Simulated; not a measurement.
# Li2− (quartet): correlated methods under varied settings at distance Li1–Li2 = 8.731 Å, part 2 of 2

Gaussian basis; the settings change from run to run. Earlier steps stand in the parts before.

### Step 6. BCCD on UHF/def2-SVP

Input file in.yaml:

```yaml
crystal:
  periodic: [false, false, false]
  atoms:
    - {symbol: Li, position_ang: [0.000000, 0.000000, 0.000000]}
    - {symbol: Li, position_ang: [0.000000, 0.000000, 8.731000]}
basis:
  gaussian: {orbitals: def2-SVP}
total_charge: -1
magnetization: {spin_polarized: true, initial_magnetization: 3}
correlation: {method: bccd, electrons: outside_noble_gas}
accuracy: high
```

Launch:

```bash
dft run in.yaml --threads 1 --pin off --events-out ev --progress --plain --max-ram 2393MiB
```

The program printed, cut to the lines that bear on the results:

```text
Functional definition: HF
  name "HF"
  cite "Fock, Z. Phys. 61, 126 (1930) doi:10.1007/BF01340294"
  parent pbe
[...]
396 factors; integrals over basis functions are off by at most 3.1e-9 eV
[...]
mean field -402.31878309 eV, -14.7849425771 hartree, gradient 6.5e-8 eV, S^2 3.750003; 38 other end points of the search recorded, 0 dependent functions left out
determinant -402.31878309 eV, -14.7849425771 hartree, with singles and doubles -402.36377005 eV, -14.7865958174 hartree
determinant -402.23729092 eV, -14.7819477953 hartree, with singles and doubles -402.25346466 eV, -14.7825421691 hartree
determinant -402.14537886 eV, -14.7785700892 hartree, with singles and doubles -402.25540013 eV, -14.7826132964 hartree
determinant -402.13684685 eV, -14.7782565435 hartree, with singles and doubles -402.27784724 eV, -14.7834382123 hartree
[...]
determinant -402.13684685 eV, -14.7782565435 hartree, with singles and doubles -402.28828634 eV, -14.7838218424 hartree
determinant -402.09565748 eV, -14.7767428622 hartree, with singles and doubles -402.25274254 eV, -14.7825156315 hartree
determinant -402.09512386 eV, -14.7767232521 hartree, with singles and doubles -402.25252292 eV, -14.7825075607 hartree
determinant -401.93104177 eV, -14.7706933462 hartree, with singles and doubles -402.02581122 eV, -14.7741760596 hartree
2 core orbitals not correlated: weight in the atoms' cores, before any rotation towards them, 1.000 or more for the frozen orbitals, at most 0.000 for the correlated occupied ones
reference -402.31878309 eV, -14.7849425771 hartree; 3, 0 occupied and 13, 16 virtual orbitals, 396 factors
second order -0.01515649 eV of doubles, -0.00000000 eV of singles
cycle   1  -0.04994264 eV  change   -1.8e-3 eV  update   5.4e-3
[...]
cycle  26  -0.04812259 eV  change  -4.8e-12 eV  update  1.4e-10
WARN: these amplitudes may be one of several solutions (largest doubles amplitude 0.09, level shift 2.82 eV)
Total energy: -402.36690568 eV, -14.7867110496 hartree
```

Wall time 1.8 s (1 thread of Arm Neoverse V1, shared host).

From the report: ⟨S²⟩ of the determinant 3.750 (pure quartet: 3.75); correlation -0.0481 eV; largest double amplitude 0.09. The report flags that the cluster equations may have other roots.

### Step 7. MP2 on UHF/6-31G

Input file in.yaml:

```yaml
crystal:
  periodic: [false, false, false]
  atoms:
    - {symbol: Li, position_ang: [0.000000, 0.000000, 0.000000]}
    - {symbol: Li, position_ang: [0.000000, 0.000000, 8.731000]}
basis:
  gaussian: {orbitals: 6-31G}
total_charge: -1
magnetization: {spin_polarized: true, initial_magnetization: 3}
correlation: {method: mp2, electrons: all}
output: {forces: true}
```

Same command.

The program printed, cut to the lines that bear on the results:

```text
Functional definition: HF
  name "HF"
  cite "Fock, Z. Phys. 61, 126 (1930) doi:10.1007/BF01340294"
  parent pbe
[...]
252 factors; integrals over basis functions are off by at most 9.0e-5 eV
[...]
mean field -403.69005767 eV, -14.8353359886 hartree, gradient 5.2e-6 eV, S^2 3.750001; 24 other end points of the search recorded, 0 dependent functions left out
reference -403.69005767 eV, -14.8353359886 hartree; 5, 2 occupied and 13, 16 virtual orbitals, 252 factors
second order -0.05210172 eV of doubles, -0.00000000 eV of singles
[...]
Total energy: -403.74215939 eV, -14.8372506914 hartree
Atom 0 at     0.000000     0.000000     0.000000 Å, force     0.000000    -0.000000     0.122072 eV/Å
Atom 1 at     0.000000     0.000000     8.731000 Å, force     0.000000    -0.000000    -0.122072 eV/Å
Dipole moment:    -0.000000    -0.000000    -0.000000 e Å
```

It took 0.3 s on 1 thread of Arm Neoverse V1, shared host.

From the report: ⟨S²⟩ of the determinant 3.750 (pure quartet: 3.75).

### Step 8. BCCD on ROHF/6-31++G**

Input file in.yaml:

```yaml
crystal:
  periodic: [false, false, false]
  atoms:
    - {symbol: Li, position_ang: [0.000000, 0.000000, 0.000000]}
    - {symbol: Li, position_ang: [0.000000, 0.000000, 8.731000]}
basis:
  gaussian: {orbitals: "6-31++G**"}
total_charge: -1
magnetization: {spin_polarized: false, initial_magnetization: 3}
correlation: {method: bccd, electrons: outside_noble_gas}
scf: {omitted_lower_state_checks: [cluster_reference]}
```

The command is unchanged.

The program printed, cut to the lines that bear on the results:

```text
Functional definition: HF
  name "HF"
  cite "Fock, Z. Phys. 61, 126 (1930) doi:10.1007/BF01340294"
  parent pbe
[...]
366 factors; integrals over basis functions are off by at most 2.7e-4 eV
[...]
mean field -404.21455922 eV, -14.8546110647 hartree, gradient 2.0e-6 eV, S^2 3.750000; 25 other end points of the search recorded, 0 dependent functions left out
2 core orbitals not correlated: weight in the atoms' cores, before any rotation towards them, 1.000 or more for the frozen orbitals, at most 0.000 for the correlated occupied ones
reference -404.21455922 eV, -14.8546110647 hartree; 3, 0 occupied and 33, 36 virtual orbitals, 366 factors
second order -0.04272235 eV of doubles, -0.00000000 eV of singles
cycle   1  -0.06514944 eV  change   -2.2e-2 eV  update   3.9e-2
[...]
cycle  87  -0.10815664 eV  change   -3.3e-7 eV  update   2.1e-6
Total energy: -404.32271585 eV, -14.8585857479 hartree
Checks for a lower state left out: cluster_reference
```

It took 2.3 s on 1 thread of Arm Neoverse V1, shared host.

From the report: correlation -0.1082 eV; largest double amplitude 0.09.

### Step 9. CCSDT on ROHF/6-31G*

Input file in.yaml:

```yaml
crystal:
  periodic: [false, false, false]
  atoms:
    - {symbol: Li, position_ang: [0.000000, 0.000000, 0.000000]}
    - {symbol: Li, position_ang: [0.000000, 0.000000, 8.731000]}
basis:
  gaussian: {orbitals: "6-31G*"}
total_charge: -1
magnetization: {spin_polarized: false, initial_magnetization: 3}
correlation: {method: ccsdt, electrons: outside_noble_gas, diis_vectors: 1}
```

The command is unchanged.

The program printed, cut to the lines that bear on the results:

```text
Functional definition: HF
  name "HF"
  cite "Fock, Z. Phys. 61, 126 (1930) doi:10.1007/BF01340294"
  parent pbe
[...]
454 factors; integrals over basis functions are off by at most 9.8e-8 eV
[...]
mean field -403.71130362 eV, -14.8361167628 hartree, gradient 2.2e-6 eV, S^2 3.750000; 34 other end points of the search recorded, 0 dependent functions left out
[...]
determinant -403.71130362 eV, -14.8361167628 hartree, with singles and doubles -403.80627906 eV, -14.8396070456 hartree
determinant -403.58752748 eV, -14.8315680734 hartree, with singles and doubles -403.63296487 eV, -14.8332378669 hartree
determinant -403.52904477 eV, -14.8294188735 hartree, with singles and doubles -403.64852635 eV, -14.8338097407 hartree
determinant -403.48255297 eV, -14.8277103312 hartree, with singles and doubles -403.60176879 eV, -14.8320914318 hartree
[...]
determinant -403.58752748 eV, -14.8315680734 hartree, with singles and doubles -403.64674900 eV, -14.8337444240 hartree
determinant -403.52904477 eV, -14.8294188735 hartree, with singles and doubles -403.65079243 eV, -14.8338930176 hartree
determinant -403.48255297 eV, -14.8277103312 hartree, with singles and doubles -403.60460299 eV, -14.8321955869 hartree
determinant -403.35420036 eV, -14.8229934599 hartree, with singles and doubles -403.46751798 eV, -14.8271578056 hartree
2 core orbitals not correlated: weight in the atoms' cores, before any rotation towards them, 1.000 or more for the frozen orbitals, at most 0.000 for the correlated occupied ones
reference -403.71130362 eV, -14.8361167628 hartree; 3, 0 occupied and 25, 28 virtual orbitals, 454 factors
second order -0.05318971 eV of doubles, -0.00000000 eV of singles
cycle   1  -0.06418969 eV  change   -2.2e-2 eV  update   2.6e-2
[...]
cycle  27  -0.09550646 eV  change    5.5e-9 eV  update   9.6e-8
WARN: these amplitudes may be one of several solutions (largest doubles amplitude 0.07, level shift 2.17 eV)
Total energy: -403.80681008 eV, -14.8396265603 hartree
```

Wall time 3.9 s (1 thread of Arm Neoverse V1, shared host).

From the report: correlation -0.0955 eV; T1 0.008; largest double amplitude 0.07. The report flags that the cluster equations may have other roots.

### Step 10. CCSDT on ROHF/cc-pVTZ

Input file in.yaml:

```yaml
crystal:
  periodic: [false, false, false]
  atoms:
    - {symbol: Li, position_ang: [0.000000, 0.000000, 0.000000]}
    - {symbol: Li, position_ang: [0.000000, 0.000000, 8.731000]}
basis:
  gaussian: {orbitals: cc-pVTZ, fitting: {mean_field: def2-universal-jkfit}}
total_charge: -1
magnetization: {spin_polarized: false, initial_magnetization: 3}
correlation: {method: ccsdt, electrons: outside_noble_gas}
scf: {omitted_lower_state_checks: [cluster_reference]}
output: {forces: true}
```

The command is unchanged.

The program printed, cut to the lines that bear on the results:

```text
Functional definition: HF
  name "HF"
  cite "Fock, Z. Phys. 61, 126 (1930) doi:10.1007/BF01340294"
  parent pbe
[...]
102 factors; integrals over basis functions are off by at most 2.9e-1 eV
[...]
mean field -404.22118871 eV, -14.8548546940 hartree, gradient 1.1e-6 eV, S^2 3.750000; 23 other end points of the search recorded, 0 dependent functions left out
2 core orbitals not correlated: weight in the atoms' cores, before any rotation towards them, 1.000 or more for the frozen orbitals, at most 0.000 for the correlated occupied ones
reference -404.22118871 eV, -14.8548546940 hartree; 3, 0 occupied and 55, 58 virtual orbitals, 102 factors
second order -0.08043174 eV of doubles, -0.00000000 eV of singles
cycle   1  -0.11301294 eV  change   -3.6e-2 eV  update   3.8e-2
[...]
cycle  15  -0.15788202 eV  change   -1.3e-8 eV  update   4.0e-8
WARN: these amplitudes may be one of several solutions (largest doubles amplitude 0.08, level shift 0.29 eV)
[...]
Total energy: -404.37907073 eV, -14.8606567514 hartree
Atom 0 at     0.000000     0.000000     0.000000 Å, force    -0.000000    -0.000000     0.056136 eV/Å
Atom 1 at     0.000000     0.000000     8.731000 Å, force     0.000000     0.000000    -0.056136 eV/Å
Dipole moment:     0.000000    -0.000000    -0.000000 e Å
Checks for a lower state left out: cluster_reference
```

Wall time 19 s (1 thread of Arm Neoverse V1, shared host); peak memory 0.43 GiB.

From the report: correlation -0.1579 eV; T1 0.016; largest double amplitude 0.08. The report flags that the cluster equations may have other roots.

### Step 11. The runs in one table

 † marks a result that the program doubts.

| level | correlated | functions | energy (eV) | time |
| --- | --- | --- | --- | --- |
| BCCD on ROHF/def2-TZVP (relativity set) † | outside noble gas | 28 | -403.3770 | 2.8 s |
| BCCD on ROHF/6-31++G** | outside noble gas | 38 | -404.3227 | 1.5 s |
| CCSD(T) on ROHF/cc-pVDZ † | outside noble gas | 28 | -404.2581 | 0.66 s |
| CCSDT(Q) on ROHF/cc-pVDZ † | outside noble gas | 28 | -404.2559 | 3.4 s |
| BCCD on UHF/def2-SVP † | outside noble gas | 18 | -402.3669 | 1.8 s |
| MP2 on UHF/6-31G | all | 18 | -403.7422 | 0.3 s |
| BCCD on ROHF/6-31++G** | outside noble gas | 38 | -404.3227 | 2.3 s |
| CCSDT on ROHF/6-31G* † | outside noble gas | 30 | -403.8068 | 3.9 s |
| CCSDT on ROHF/cc-pVTZ † | outside noble gas | 60 | -404.3791 | 19 s |

### Step 12. Results

This closing draws on all 2 parts.

| quantity | value |
| --- | --- |
| runs | 9 |
| quickest | MP2 on UHF/6-31G, 0.3 s |
| slowest | CCSDT on ROHF/cc-pVTZ †, 19 s |

Total energies in different bases, with other cores or another treatment of relativity can't be set against each other. CCSDT on ROHF/cc-pVTZ † took 62 times as long as MP2 on UHF/6-31G; the jobs differ in more than the method.
